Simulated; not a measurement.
# AlHO (singlet): one geometry, many settings at distance Al1–H3 = 2.522 Å

Aim: run AlHO (singlet) at one geometry under a spread of methods and options, and see what each costs and gives.

Method: the settings change from run to run; program: unnamed code, Gaussian basis.

24 further runs of the same task are left out: 6 for a known fault of the program, 2 for a mislabelled method, 9 that didn't finish, 7 set aside as unsound or not needed.

## 1. What is computed

The geometry derives from a PBE0/def2-TZVP stationary point (not a proven minimum). One bond is set to the value named and the two fragments are kept rigid.

3 atoms, charge 0, spin multiplicity 1.

Atoms are counted from 1 here; the program's logs count them from 0.

Bond lengths: Al1–O2 1.594 Å.

## 2. NEVPT4(SD)(4,3)/6-31G

in.yaml reads:

```yaml
crystal:
  periodic: [false, false, false]
  atoms:
    - {symbol: Al, position_ang: [0.000000, 0.000000, -0.309417]}
    - {symbol: O, position_ang: [0.000000, 0.000000, -1.903165]}
    - {symbol: H, position_ang: [0.000000, 0.000000, 2.212583]}
basis:
  gaussian: {orbitals: 6-31G, fitting: {mean_field: def2-universal-jkfit}}
correlation: {method: fic_nevpt4_sd, electrons: valence, active_space: {window: {electrons: 4, orbitals: 3}}}
```

On the command line:

```console
$ dft run in.yaml --threads 1 --pin off --events-out ev --progress --plain --max-ram 2393MiB
```

Output:

```text
Functional definition: HF
  name "HF"
  cite "Fock, Z. Phys. 61, 126 (1930) doi:10.1007/BF01340294"
  parent pbe
  exchange = exact_x
  correlation = 0
223 factors; integrals over basis functions are off by at most 1.3e-1 eV
mean field evaluation 1: about -8622.6463 eV, gradient 5.3e1 eV
mean field evaluation 2: about -8597.2618 eV, gradient 1.2e2 eV
mean field evaluation 4: about -8630.0686 eV, gradient 1.2e0 eV
mean field evaluation 8: about -8630.0867 eV, gradient 9.4e-7 eV
mean field -8630.08670408 eV, -317.1498366922 hartree, gradient 9.4e-7 eV, S^2 0.000000; 0 other end points of the search recorded, 0 dependent functions left out; unrestricted orbitals would lower it
reference -8630.08670408 eV, -317.1498366922 hartree; 11, 11 occupied and 13, 13 virtual orbitals, 223 factors
state -8631.33987988 eV, -317.1958900535 hartree
state -8631.33987988 eV, -317.1958900535 hartree; corrected -8636.46332273 eV, -317.3841731054 hartree
Total energy: -8636.46332273 eV, -317.3841731054 hartree
```

It took 0.36 s on 1 thread of Arm Neoverse V1, shared host.

From the report: 9 determinants; active occupations 2.00, 1.78, 0.22.

## 3. CCSD(T) on RHF/def2-SVP

in.yaml reads:

```yaml
crystal:
  periodic: [false, false, false]
  atoms:
    - {symbol: Al, position_ang: [0.000000, 0.000000, -0.309417]}
    - {symbol: O, position_ang: [0.000000, 0.000000, -1.903165]}
    - {symbol: H, position_ang: [0.000000, 0.000000, 2.212583]}
basis:
  gaussian: {orbitals: def2-SVP}
magnetization: {spin_polarized: false}
correlation: {method: ccsd_t, electrons: valence}
output: {forces: true}
```

The command is unchanged.

Output (excerpt; [...] marks lines left out):

```text
Functional definition: HF
  name "HF"
  cite "Fock, Z. Phys. 61, 126 (1930) doi:10.1007/BF01340294"
  parent pbe
[...]
337 factors; integrals over basis functions are off by at most 9.3e-4 eV
[...]
mean field -8627.98231169 eV, -317.0725016980 hartree, gradient 3.1e-6 eV, S^2 0.000000; 0 other end points of the search recorded, 0 dependent functions left out; unrestricted orbitals would lower it
6 core orbitals not correlated: weight in the atoms' cores, before any rotation towards them, 1.000 or more for the frozen orbitals, at most 0.000 for the correlated occupied ones
reference -8627.98231169 eV, -317.0725016980 hartree; 5, 5 occupied and 26, 26 virtual orbitals, 337 factors
second order -7.54281587 eV of doubles, -0.00000000 eV of singles
cycle   1  -7.02612403 eV  change    5.2e-1 eV  update   2.0e-1
[...]
cycle  15  -7.80004363 eV  change   -4.5e-7 eV  update   2.4e-6
perturbative correction -0.42503366 eV, -0.0156196990 hartree
[...]
Total energy: -8636.20738897 eV, -317.3747677132 hartree
Atom 0 at     0.000000     0.000000    -0.309417 Å, force     0.000000    -0.000000     3.506882 eV/Å
Atom 1 at     0.000000     0.000000    -1.903165 Å, force    -0.000000     0.000000    -1.452703 eV/Å
Atom 2 at     0.000000     0.000000     2.212583 Å, force    -0.000000    -0.000000    -2.054179 eV/Å
Dipole moment:     0.000000     0.000000     0.658041 e Å
```

It took 0.72 s on 1 thread of Arm Neoverse V1, shared host.

From the report: correlation -8.2251 eV; T1 0.042; largest double amplitude 0.24.

## 4. CASSCF(2,8)/6-31G

in.yaml: that of step 3 with these lines changed.

```diff
@@ -7,5 +7,3 @@
 basis:
-  gaussian: {orbitals: def2-SVP}
-magnetization: {spin_polarized: false}
-correlation: {method: ccsd_t, electrons: valence}
-output: {forces: true}
+  gaussian: {orbitals: 6-31G}
+correlation: {active_space: {window: {electrons: 2, orbitals: 8}}}
```

Same command.

Output:

```text
Functional definition: HF
  name "HF"
  cite "Fock, Z. Phys. 61, 126 (1930) doi:10.1007/BF01340294"
  parent pbe
  exchange = exact_x
  correlation = 0
248 factors; integrals over basis functions are off by at most 1.3e-4 eV
mean field evaluation 1: about -8622.6454 eV, gradient 5.3e1 eV
mean field evaluation 2: about -8622.6504 eV, gradient 5.3e1 eV
mean field evaluation 4: about -8629.9183 eV, gradient 4.6e0 eV
mean field evaluation 8: about -8630.0874 eV, gradient 7.1e-3 eV
mean field -8630.08741584 eV, -317.1498628488 hartree, gradient 2.6e-6 eV, S^2 0.000000; 0 other end points of the search recorded, 0 dependent functions left out
reference -8630.08741584 eV, -317.1498628488 hartree; 11, 11 occupied and 13, 13 virtual orbitals, 248 factors
state -8631.35025544 eV, -317.1962713479 hartree
Total energy: -8631.35025544 eV, -317.1962713479 hartree
```

Wall time 1.2 s (1 thread of Arm Neoverse V1, shared host).

From the report: 64 determinants; active occupations 1.79, 0.21, 0.00, 0.00, 0.00, 0.00, 0.00, 0.00.

## 5. MP2 on UHF/6-31G

in.yaml: that of step 4 with these lines changed.

```diff
@@ -7,3 +7,5 @@
 basis:
-  gaussian: {orbitals: 6-31G}
-correlation: {active_space: {window: {electrons: 2, orbitals: 8}}}
+  gaussian: {orbitals: 6-31G, fitting: {mean_field: def2-universal-jkfit}}
+magnetization: {spin_polarized: true, initial_magnetization: 0}
+correlation: {method: mp2, electrons: all}
+output: {forces: true}
```

Same command.

Output (excerpt; [...] marks lines left out):

```text
Functional definition: HF
  name "HF"
  cite "Fock, Z. Phys. 61, 126 (1930) doi:10.1007/BF01340294"
  parent pbe
[...]
223 factors; integrals over basis functions are off by at most 1.3e-1 eV
[...]
mean field -8630.97284181 eV, -317.1824016530 hartree, gradient 8.8e-7 eV, S^2 1.052119; 21 other end points of the search recorded, 0 dependent functions left out
reference -8630.97284181 eV, -317.1824016530 hartree; 11, 11 occupied and 13, 13 virtual orbitals, 223 factors
second order -3.66296538 eV of doubles, -0.00000000 eV of singles
[...]
WARN: the results are in doubt because the forces break the atoms' symmetry
Total energy: -8634.63580719 eV, -317.3170131480 hartree
Atom 0 at     0.000000     0.000000    -0.309417 Å, force     0.494155    -0.000000     2.210361 eV/Å
Atom 1 at     0.000000     0.000000    -1.903165 Å, force    -0.302803     0.000000    -0.575164 eV/Å
Atom 2 at     0.000000     0.000000     2.212583 Å, force    -0.191353     0.000000    -1.635197 eV/Å
Dipole moment:    -0.150917     0.000000     1.065573 e Å
In doubt: the forces break the atoms' symmetry
```

Wall time 1.1 s (1 thread of Arm Neoverse V1, shared host).

From the report: ⟨S²⟩ of the determinant 1.052 (pure singlet: 0.00). The determinant is far from a pure spin state, so its energy mixes those of several spin states (harmless only where they are near-degenerate, as at dissociation). Mind the lines of doubt at the end of the log.

## 6. MRCISD+Q(relaxed)(4,2)/6-31G

in.yaml reads:

```yaml
crystal:
  periodic: [false, false, false]
  atoms:
    - {symbol: Al, position_ang: [0.000000, 0.000000, -0.309417]}
    - {symbol: O, position_ang: [0.000000, 0.000000, -1.903165]}
    - {symbol: H, position_ang: [0.000000, 0.000000, 2.212583]}
basis:
  gaussian: {orbitals: 6-31G}
correlation: {method: fic_mrcisd_q_relaxed, electrons: outside_noble_gas, active_space: {window: {electrons: 4, orbitals: 2}}}
```

The command is unchanged.

Output (excerpt; [...] marks lines left out):

```text
Functional definition: HF
  name "HF"
  cite "Fock, Z. Phys. 61, 126 (1930) doi:10.1007/BF01340294"
  parent pbe
[...]
248 factors; integrals over basis functions are off by at most 1.3e-4 eV
[...]
mean field -8630.08741584 eV, -317.1498628488 hartree, gradient 2.6e-6 eV, S^2 0.000000; 0 other end points of the search recorded, 0 dependent functions left out; unrestricted orbitals would lower it
reference -8630.08741584 eV, -317.1498628488 hartree; 11, 11 occupied and 13, 13 virtual orbitals, 248 factors
state -8630.08741584 eV, -317.1498628488 hartree
contracted CI cycle   1: correlation 0.00000000 eV, 0.0000000000 hartree, residual 1.96e1 eV
contracted CI cycle   2: correlation -4.68008531 eV, -0.1719899627 hartree, residual 4.53e0 eV
contracted CI cycle   3: correlation -5.20838611 eV, -0.1914046591 hartree, residual 2.54e0 eV
contracted CI cycle   4: correlation -5.35266114 eV, -0.1967066688 hartree, residual 9.53e-1 eV
contracted CI cycle   5: correlation -5.37460798 eV, -0.1975132003 hartree, residual 4.19e-1 eV
contracted CI cycle   6: correlation -5.37876475 eV, -0.1976659588 hartree, residual 1.84e-1 eV
contracted CI cycle   7: correlation -5.37969986 eV, -0.1977003232 hartree, residual 9.06e-2 eV
contracted CI cycle   8: correlation -5.37992340 eV, -0.1977085382 hartree, residual 3.58e-2 eV
contracted CI cycle   9: correlation -5.37995886 eV, -0.1977098413 hartree, residual 1.55e-2 eV
contracted CI cycle  10: correlation -5.37996546 eV, -0.1977100841 hartree, residual 7.72e-3 eV
contracted CI cycle  11: correlation -5.37996678 eV, -0.1977101325 hartree, residual 2.69e-3 eV
contracted CI cycle  12: correlation -5.37996694 eV, -0.1977101385 hartree, residual 1.01e-3 eV
state -8630.08741584 eV, -317.1498628488 hartree; corrected -8636.28938015 eV, -317.3777808332 hartree
WARN: 2 active orbitals are nearly empty or full. The corrections depend on them more than the energy does, and are more stable in an active space without them
Total energy: -8636.28938015 eV, -317.3777808332 hartree
```

It took 0.51 s on 1 thread of Arm Neoverse V1, shared host.

From the report: 1 determinant; active occupations 2.00, 2.00. The report marks this result as in doubt.

## 7. BCCD(T) on RHF/def2-SVP

in.yaml reads:

```yaml
crystal:
  periodic: [false, false, false]
  atoms:
    - {symbol: Al, position_ang: [0.000000, 0.000000, -0.309417]}
    - {symbol: O, position_ang: [0.000000, 0.000000, -1.903165]}
    - {symbol: H, position_ang: [0.000000, 0.000000, 2.212583]}
basis:
  gaussian: {orbitals: def2-SVP, point_charges: [{charge: -1.00, position_ang: [3.715, -0.432, 0.890]}]}
magnetization: {spin_polarized: false}
hamiltonian: {pseudopotentials: {relativity: none}}
correlation: {method: bccd_t, electrons: all}
output: {forces: true}
```

The command is unchanged.

Output (excerpt; [...] marks lines left out):

```text
Functional definition: HF
  name "HF"
  cite "Fock, Z. Phys. 61, 126 (1930) doi:10.1007/BF01340294"
  parent pbe
[...]
337 factors; integrals over basis functions are off by at most 9.3e-4 eV
[...]
mean field -8628.55599747 eV, -317.0935842616 hartree, gradient 1.9e-6 eV, S^2 0.000000; 0 other end points of the search recorded, 0 dependent functions left out; unrestricted orbitals would lower it
reference -8628.55599747 eV, -317.0935842616 hartree; 11, 11 occupied and 26, 26 virtual orbitals, 337 factors
second order -7.69842983 eV of doubles, -0.00000000 eV of singles
cycle   1  -7.12060308 eV  change    5.8e-1 eV  update   1.9e-1
[...]
cycle  16  -7.91213960 eV  change   -4.0e-6 eV  update   2.5e-6
perturbative correction -0.49760395 eV, -0.0182866080 hartree
[...]
Total energy: -8636.96574102 eV, -317.4026366368 hartree
Atom 0 at     0.000000     0.000000    -0.309417 Å, force     0.797726    -0.092764     3.652507 eV/Å
Atom 1 at     0.000000     0.000000    -1.903165 Å, force    -0.328277     0.038174    -1.554824 eV/Å
Atom 2 at     0.000000     0.000000     2.212583 Å, force    -0.141200     0.016419    -2.036679 eV/Å
Dipole moment:     0.222761    -0.025904     0.743084 e Å
```

Run time: 2.6 s. Hardware: 1 thread of Arm Neoverse V1, shared host.

From the report: correlation -8.4097 eV; largest double amplitude 0.25.

## 8. CCSDT(Q) on RHF/6-31G

in.yaml reads:

```yaml
crystal:
  periodic: [false, false, false]
  atoms:
    - {symbol: Al, position_ang: [0.000000, 0.000000, -0.309417]}
    - {symbol: O, position_ang: [0.000000, 0.000000, -1.903165]}
    - {symbol: H, position_ang: [0.000000, 0.000000, 2.212583]}
basis:
  gaussian: {orbitals: 6-31G}
magnetization: {spin_polarized: false}
correlation: {method: ccsdt_q, electrons: outside_noble_gas, diis_vectors: 2}
accuracy: high
```

The command is unchanged.

Output (excerpt; [...] marks lines left out):

```text
Functional definition: HF
  name "HF"
  cite "Fock, Z. Phys. 61, 126 (1930) doi:10.1007/BF01340294"
  parent pbe
[...]
468 factors; integrals over basis functions are off by at most 3.2e-9 eV
[...]
mean field -8630.08749862 eV, -317.1498658908 hartree, gradient 1.8e-8 eV, S^2 0.000000; 0 other end points of the search recorded, 0 dependent functions left out; unrestricted orbitals would lower it
[...]
6 core orbitals not correlated: weight in the atoms' cores, before any rotation towards them, 1.000 or more for the frozen orbitals, at most 0.000 for the correlated occupied ones
reference -8630.08749862 eV, -317.1498658908 hartree; 5, 5 occupied and 13, 13 virtual orbitals, 468 factors
second order -5.81619172 eV of doubles, -0.00000000 eV of singles
cycle   1  -5.05437065 eV  change    7.6e-1 eV  update   2.5e-1
[...]
cycle  57  -6.42698379 eV  change   4.2e-10 eV  update  7.6e-10
perturbative correction -0.08282152 eV, -0.0030436346 hartree
Total energy: -8636.59730392 eV, -317.3890968232 hartree
```

It took 1.6 s on 1 thread of Arm Neoverse V1, shared host.

From the report: correlation -6.5098 eV; T1 0.046; largest double amplitude 0.33.

## 9. MP2 on UHF/6-31G

in.yaml reads:

```yaml
crystal:
  periodic: [false, false, false]
  atoms:
    - {symbol: Al, position_ang: [0.000000, 0.000000, -0.309417]}
    - {symbol: O, position_ang: [0.000000, 0.000000, -1.903165]}
    - {symbol: H, position_ang: [0.000000, 0.000000, 2.212583]}
basis:
  gaussian: {orbitals: 6-31G, fitting: {mean_field: def2-universal-jkfit}}
magnetization: {spin_polarized: true, initial_magnetization: 0}
hamiltonian: {pseudopotentials: {relativity: scalar}}
correlation: {method: mp2, electrons: outside_noble_gas}
output: {forces: true}
```

Launched as before.

Output (excerpt; [...] marks lines left out):

```text
Functional definition: HF
  name "HF"
  cite "Fock, Z. Phys. 61, 126 (1930) doi:10.1007/BF01340294"
  parent pbe
[...]
223 factors; integrals over basis functions are off by at most 1.3e-1 eV
[...]
mean field -8643.10050113 eV, -317.6280849127 hartree, gradient 2.8e-6 eV, S^2 1.051821; 21 other end points of the search recorded, 0 dependent functions left out
6 core orbitals not correlated: weight in the atoms' cores, before any rotation towards them, 1.000 or more for the frozen orbitals, at most 0.000 for the correlated occupied ones
reference -8643.10050113 eV, -317.6280849127 hartree; 5, 5 occupied and 13, 13 virtual orbitals, 223 factors
second order -3.54590922 eV of doubles, -0.00000000 eV of singles
[...]
WARN: the results are in doubt because the forces break the atoms' symmetry
Total energy: -8646.64641035 eV, -317.7583946731 hartree
Relativity: scalar
Atom 0 at     0.000000     0.000000    -0.309417 Å, force     0.489733    -0.000000     2.158206 eV/Å
Atom 1 at     0.000000     0.000000    -1.903165 Å, force    -0.300093     0.000000    -0.541500 eV/Å
Atom 2 at     0.000000     0.000000     2.212583 Å, force    -0.189640     0.000000    -1.616706 eV/Å
Dipole moment:    -0.150841     0.000000     1.057203 e Å
In doubt: the forces break the atoms' symmetry
```

It took 1.1 s on 1 thread of Arm Neoverse V1, shared host.

From the report: ⟨S²⟩ of the determinant 1.052 (pure singlet: 0.00). The determinant is far from a pure spin state, so its energy mixes those of several spin states (harmless only where they are near-degenerate, as at dissociation). Mind the lines of doubt at the end of the log.

## 10. CCSD on RHF/pcseg-2

in.yaml reads:

```yaml
crystal:
  periodic: [false, false, false]
  atoms:
    - {symbol: Al, position_ang: [0.000000, 0.000000, -0.309417]}
    - {symbol: O, position_ang: [0.000000, 0.000000, -1.903165]}
    - {symbol: H, position_ang: [0.000000, 0.000000, 2.212583]}
basis:
  gaussian: {orbitals: pcseg-2, fitting: {mean_field: def2-universal-jkfit}}
magnetization: {spin_polarized: false}
correlation: {method: ccsd, electrons: outside_noble_gas}
scf: {lower_state_search: off}
output: {forces: true}
```

Launched as before.

Output (excerpt; [...] marks lines left out):

```text
Functional definition: HF
  name "HF"
  cite "Fock, Z. Phys. 61, 126 (1930) doi:10.1007/BF01340294"
  parent pbe
[...]
223 factors; integrals over basis functions are off by at most 1.5e0 eV
[...]
mean field -8632.99145725 eV, -317.2565844022 hartree, gradient 1.4e-6 eV, S^2 0.000000; 0 other end points of the search recorded, 0 dependent functions left out; unrestricted orbitals would lower it
6 core orbitals not correlated: weight in the atoms' cores, before any rotation towards them, 1.000 or more for the frozen orbitals, at most 0.000 for the correlated occupied ones
reference -8632.99145725 eV, -317.2565844022 hartree; 5, 5 occupied and 67, 67 virtual orbitals, 223 factors
second order -9.03541590 eV of doubles, -0.00000000 eV of singles
cycle   1  -8.46829527 eV  change    5.7e-1 eV  update   1.8e-1
[...]
cycle  15  -9.18465025 eV  change   -1.2e-6 eV  update   2.1e-6
[...]
Total energy: -8642.17610750 eV, -317.5941140732 hartree
Atom 0 at     0.000000     0.000000    -0.309417 Å, force     0.000000    -0.000000     2.405865 eV/Å
Atom 1 at     0.000000     0.000000    -1.903165 Å, force    -0.000000     0.000000    -0.067066 eV/Å
Atom 2 at     0.000000     0.000000     2.212583 Å, force     0.000000    -0.000000    -2.338799 eV/Å
Dipole moment:     0.000000    -0.000000     0.874688 e Å
Checks for a lower state left out: starts, cluster_reference, orbital_swaps, neighbouring_geometries, increment
```

It took 2.3 s on 1 thread of Arm Neoverse V1, shared host.

From the report: correlation -9.1847 eV; T1 0.035; largest double amplitude 0.22.

## 11. All runs side by side

Where basis and cores are those of an earlier FCI/6-31G run (-8636.5603 eV), and the state is the same kind, the miss against it is given. † marks a result that the program doubts.

| level | correlated | functions | energy (eV) | from FCI (meV) | time |
| --- | --- | --- | --- | --- | --- |
| NEVPT4(SD)(4,3)/6-31G | valence | 24 | -8636.4633 |  | 0.36 s |
| CCSD(T) on RHF/def2-SVP | valence | 37 | -8636.2074 |  | 0.72 s |
| CASSCF(2,8)/6-31G |  | 24 | -8631.3503 | 5210.1 | 1.2 s |
| MP2 on UHF/6-31G † | all | 24 | -8634.6358 |  | 1.1 s |
| MRCISD+Q(relaxed)(4,2)/6-31G † | outside noble gas | 24 | -8636.2894 | 271.0 | 0.51 s |
| BCCD(T) on RHF/def2-SVP (beside a point charge) | all | 37 | -8636.9657 |  | 2.6 s |
| CCSDT(Q) on RHF/6-31G | outside noble gas | 24 | -8636.5973 | -37.0 | 1.6 s |
| MP2 on UHF/6-31G (relativity set) † | outside noble gas | 24 | -8646.6464 |  | 1.1 s |
| CCSD on RHF/pcseg-2 | outside noble gas | 78 | -8642.1761 |  | 2.3 s |

## 12. Results

| quantity | value |
| --- | --- |
| runs | 9 |
| quickest | NEVPT4(SD)(4,3)/6-31G, 0.36 s |
| slowest | BCCD(T) on RHF/def2-SVP (beside a point charge), 2.6 s |

What this shows: Total energies in different bases, with other cores or another treatment of relativity can't be set against each other. BCCD(T) on RHF/def2-SVP (beside a point charge) took 7 times as long as NEVPT4(SD)(4,3)/6-31G; the jobs differ in more than the method. Among the correlated runs with a miss given, it spans -37 to +271 meV. Hartree-Fock, CASSCF and CASCI lack dynamic correlation by design.
